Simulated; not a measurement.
# LaSi₂, first-principles data

LaSi2:
```cif
data_La4Si8
_chemical_formula_sum 'La4 Si8'
_space_group_name_H-M_alt 'I41/amd :1'
_space_group_IT_number 141
_space_group_name_Hall 'I 4bw 2bw -1bw'
_cell_length_a 4.37259
_cell_length_b 4.37259
_cell_length_c 13.71288
_cell_angle_alpha 90.000
_cell_angle_beta 90.000
_cell_angle_gamma 90.000
loop_
_atom_site_label
_atom_site_type_symbol
_atom_site_symmetry_multiplicity
_atom_site_Wyckoff_symbol
_atom_site_fract_x
_atom_site_fract_y
_atom_site_fract_z
_atom_site_occupancy
La1 La 4 b 0.00000 0.00000 0.50000 1
Si1 Si 8 e 0.00000 0.00000 0.08510 1
```
(The calculation used a cell of 6 atoms; values per cell refer to that cell.)

Space group I4_1/amd (No. 141); conventional cell a = b = 4.373 Å, c = 13.713 Å, α = β = γ = 90.00°.

Method: DFT-r²SCAN with PAW potentials. The cell and atoms are relaxed at this level. Other levels are named where they apply.

**Cell and energy**

| Property | Value |
|---|---|
| Volume per atom | 21.85 Å³ |
| Density | 4.94 g/cm³ |
| Formation energy from the elements (no fitted shifts) | -0.71 eV/atom |

**Electronic structure**

| Property | Value |
|---|---|
| Electronic character | metallic (no gap) |
| Density of states at the Fermi level | 0.46 states/eV per atom (mean over ±0.08 eV) |

Measured values beside these (the calculation is for a static lattice, so differences also hold thermal and zero-point effects unless the basis says static lattice):

| quantity | measured | r²SCAN | basis and source |
|---|---|---|---|
| ΔH_f (eV/atom) | -0.59 | -0.71 | room temperature; 298 K; as given in Amanda Wang, Ryan Kingsbury, Matthew McDermott et al., Scientific Reports (2021), doi:10.1038/s41598-021-94550-5 |

The first step of the workflow began from a Materials Project structure, measured or hypothetical; the Crystallography Open Database files this formula in space group No. 141, but the cells were not matched. Whether it is the stable phase at ambient conditions was not checked. The cell was relaxed with r²SCAN under the symmetry of its start; whether a distortion lowers the energy is not shown. The references are the lowest solids computed at this level, not always the standard phases. Spin–orbit coupling is left out wherever it is not named.

Potentials: the earlier of the program's two PAW sets. The files were generated under PBE; for other functionals the program regenerates the frozen cores, and for LDA and PBEsol the local potential too.
